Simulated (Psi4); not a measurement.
# C2H2O (ethenone) at HSE06/aug-cc-pVDZ

What is the vertical ionisation energy of C2H2O (ethenone) at HSE06/aug-cc-pVDZ? 

Program for the calculation: Psi4 1.11.

6 further runs of the same task are left out: 5 that didn't finish, 1 set aside as unsound or not needed.

**The experiment to reproduce.**

NIST CCCBDB quotes, for the gas: dipole moment 1.42 D.

How close the calculation comes is told below.

## 1. The structure to begin with

C2H2O: 5 atoms, total charge 0, spin state singlet. SMILES: `C=C=O`. The coordinates come from a PBE0-D4/def2-TZVP relaxation.

Bond lengths: C1–C2 1.307 Å, C2–O3 1.156 Å, C1–H4 1.080 Å, C1–H5 1.080 Å. Angles: C1–C2–O3 180.0°, C2–C1–H4 119.5°, C2–C1–H5 119.5°, H4–C1–H5 121.1°.

## 2. A single-point energy at HSE06/aug-cc-pVDZ

The input, run.py:

```python
import psi4

psi4.set_memory('1600 MB')
psi4.set_num_threads(1)
psi4.core.set_output_file('run.log', False)

geom = psi4.geometry("""
C     -0.361800     0.279000    -0.270700
C      0.535300    -0.429800     0.362500
O      1.329000    -1.057000     0.922700
H     -1.204100    -0.217300    -0.729100
H     -0.248500     1.351400    -0.326800
units angstrom
symmetry c1
no_reorient
no_com
""")

psi4.set_options({
    'basis': 'aug-cc-pVDZ',
    'reference': 'rks',
    'puream': True,
    'e_convergence': 1e-09,
    'd_convergence': 1e-08,
    'scf_type': 'pk',
    'dft_radial_points': 99,
    'dft_spherical_points': 590,
})

e, wfn = psi4.energy('hse06', molecule=geom, return_wfn=True)
psi4.oeprop(wfn, 'LOWDIN_CHARGES', 'DIPOLE', 'MAYER_INDICES', title='HSE06')
print(f'hse06 energy: {e:.10f} Eh')
```

The run is started by

```bash
python run.py
```

run.log, cut to the lines that bear on the results:

```text
[...]
  Running in c1 symmetry.
[...]
  Nuclear repulsion =   58.789494011643441
[...]
  Multiplicity = 1
[...]
  Nalpha       = 11
  Nbeta        = 11
[...]
    Number of basis functions: 87
[...]
   @RKS iter   1:  -152.22719229800919   -3.33334e-01   7.82709e-03 ADIIS/DIIS
[...]
   @RKS iter  10:  -152.45995984478884   -1.38982e-11   5.55817e-09 DIIS
[...]
    Orbital Energies [Eh]
    ---------------------
    Doubly Occupied:
       1A    -19.279576     2A    -10.349698     3A    -10.229605
       4A     -1.145021     5A     -0.791710     6A     -0.549052
       7A     -0.494455     8A     -0.493206     9A     -0.460341
      10A     -0.410988    11A     -0.246644
[...]
  @RKS Final Energy:  -152.45995984478884
   => Energetics <=
    Nuclear Repulsion Energy =             58.7894940116434412
    One-Electron Energy =                -322.4345714977906141
    Two-Electron Energy =                 126.6685677728087285
    DFT Exchange-Correlation Energy =     -15.4834501314504198
    Empirical Dispersion Energy =           0.0000000000000000
    VV10 Nonlocal Energy =                  0.0000000000000000
    Total Energy =                       -152.4599598447888411
[...]
 Multipole Moments:
 ------------------------------------------------------------------------------------
     Multipole            Electronic (a.u.)      Nuclear  (a.u.)        Total (a.u.)
 ------------------------------------------------------------------------------------
 L = 1.  Multiply by 2.5417464519 to convert [e a0] to [Debye]
 Dipole X            :        -19.7156671           19.3137569           -0.4019102
 Dipole Y            :         15.8638097          -15.5462099            0.3175997
 Dipole Z            :        -13.2783532           12.9947017           -0.2836515
 Magnitude           :                                                    0.5855421
[...]
```

On the terminal:

```text
hse06 energy: -152.4599598448 Eh
```

Wall time 47 s (1 thread of Intel Xeon Platinum 8259CL at 2.50GHz (Skylake/Cascade Lake), shared host); peak memory 1.1 GiB.

## 3. The doublet cation: energy and forces at UHSE06/aug-cc-pVDZ

The input, calc.dat:

```
memory 1600 MB

molecule {
  1 2
  C     -0.361800     0.279000    -0.270700
  C      0.535300    -0.429800     0.362500
  O      1.329000    -1.057000     0.922700
  H     -1.204100    -0.217300    -0.729100
  H     -0.248500     1.351400    -0.326800
  units angstrom
  symmetry c1
}

set {
  reference uks
  puream true
  e_convergence 1e-09
  d_convergence 1e-08
  scf_type pk
  dft_radial_points 99
  dft_spherical_points 590
  maxiter 100
}

e_tot, wfn = gradient('hse06/aug-cc-pVDZ', return_wfn=True)
oeprop(wfn, 'LOWDIN_CHARGES', 'MAYER_INDICES', 'QUADRUPOLE', title='HSE06')
```

The run is started by

```bash
psi4 calc.dat calc.out -n 1
```

calc.out, cut to the lines that bear on the results:

```text
[...]
  Running in c1 symmetry.
[...]
  Nuclear repulsion =   58.789494011643441
[...]
  Multiplicity = 2
[...]
  Nalpha       = 11
  Nbeta        = 10
[...]
    Number of basis functions: 87
[...]
   @UKS iter   1:  -152.02978040471524   -1.35922e-01   4.46512e-03 ADIIS/DIIS
[...]
   @UKS iter  12:  -152.10346751145119    6.08196e-10   8.02179e-09 DIIS
[...]
   @S^2 Observed:                7.609774375E-01
[...]
  @UKS Final Energy:  -152.10346751145119
   => Energetics <=
    Nuclear Repulsion Energy =             58.7894940116434412
    One-Electron Energy =                -315.4840001346829013
    Two-Electron Energy =                 119.8047585610624708
    DFT Exchange-Correlation Energy =     -15.2137199494742230
    Empirical Dispersion Energy =           0.0000000000000000
    VV10 Nonlocal Energy =                  0.0000000000000000
    Total Energy =                       -152.1034675114511856
[...]
  -Total Gradient:
     Atom            X                  Y                   Z
    ------   -----------------  -----------------  -----------------
       1        0.040779061810    -0.032271638345     0.028785850877
       2       -0.086695000909     0.068519479276    -0.061190307232
       3        0.036455124074    -0.028813865820     0.025730044128
       4        0.010049279101     0.005009917094     0.005576933917
       5       -0.000593847143    -0.012439637687     0.001093681962
[...]
 Multipole Moments:
 ------------------------------------------------------------------------------------
     Multipole            Electronic (a.u.)      Nuclear  (a.u.)        Total (a.u.)
 ------------------------------------------------------------------------------------
 L = 1.  Multiply by 2.5417464519 to convert [e a0] to [Debye]
 Dipole X            :          1.2834170           -2.3341817           -1.0507647
 Dipole Y            :         -1.0140873            1.8444125            0.8303252
 Dipole Z            :          0.9058438           -1.6474784           -0.7416346
 Magnitude           :                                                    1.5308717
 L = 2.  Multiply by 1.3450342976 to convert [e a0^2] to [Debye ang]
 Quadrupole XX       :        -55.8942331           48.0934343           -7.8007988
 Quadrupole XY       :         32.6648544          -34.0367263           -1.3718719
[...]
```

It took 95 s on 1 thread of Intel Xeon Platinum 8259CL at 2.50GHz (Skylake/Cascade Lake), shared host; peak memory 1.1 GiB.

## 4. Results

At HSE06/aug-cc-pVDZ:

| quantity | value |
| --- | --- |
| singlet C2H2O: total energy | -152.45996 Eh |
| singlet C2H2O: dipole moment | 1.49 D |
| singlet C2H2O: HOMO energy | -6.71 eV |
| singlet C2H2O: LUMO energy | -1.35 eV |
| singlet C2H2O: HOMO–LUMO gap | 5.36 eV |
| doublet cation: total energy | -152.10347 Eh |
| doublet cation: HOMO energy (highest over α and β) | -16.32 eV |
| doublet cation: LUMO energy (lowest over α and β) | -12.69 eV |
| doublet cation: ⟨S²⟩ | 0.761 |
| doublet cation: largest force on an atom | 6.495 eV/Å |
| vertical ionisation energy (to the doublet cation) | 9.701 eV |

**Reading.** The vertical ionisation energy comes to 9.70 eV (224 kcal/mol). −ε(HOMO) before ionisation, 6.71 eV, is 2.99 eV below this ionisation energy. At HSE06/aug-cc-pVDZ: Experiment gives 1.42 D for the dipole moment (NIST CCCBDB), so the computed value is 0.07 D (5 %) too high.
